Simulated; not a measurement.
We consider fcc Pd, described by r²SCAN+rVV10 (PAW).

Run with plane-wave cutoff 560 eV, 24×24×24 k mesh, Fermi–Dirac smearing 0.05 eV, scalar-relativistic PAW data made under PBE.

Energies at three volumes about the minimum:

| V (Å³/atom) | E − E_lowest (meV/atom) |
|---|---|
| 14.422 | 3.77 |
| 14.716 | 0.00 |
| 15.011 | 3.46 |

Question: Fit a parabola by hand: where is the minimum, what lattice constant follows, and what is the bulk modulus?

Answer: Slopes: (0.00 − 3.77)/(14.716 − 14.422) = -12.823 and (3.46 − 0.00)/(15.011 − 14.716) = 11.729 meV/Å³. Curvature E″ = 2 × (11.729 − (-12.823))/(15.011 − 14.422) = 83.368 meV/Å⁶. From the middle of the first interval, the slope vanishes at V0 = 14.5690 − (-12.823)/83.368 = 14.723 Å³/atom. B = V0 E″ = 14.723 × 83.368 meV/Å³ × 0.1602 GPa per meV/Å³ = 197 GPa. With 4 atoms in the cube, a = (4 × 14.723)^(1/3) = 3.891 Å. The full Birch–Murnaghan fit to all volumes gives V0 = 14.716 Å³/atom and B0 = 196 GPa.

Measured, for comparison: bulk modulus 195 GPa (zero-point energy and finite temperature contributions removed, our sources range from 187 to 198; as tabulated in doi:10.1021/acs.jctc.3c00612); lattice constant a 3.876 Å (static lattice: zero-point anharmonic expansion removed; as tabulated in Mejia-Rodriguez and Trickey (2018), arXiv:1807.09216). Computed (rounded) less measured: bulk modulus +0.5 % (inside the range of the sources held).

The program is a first-principles code.
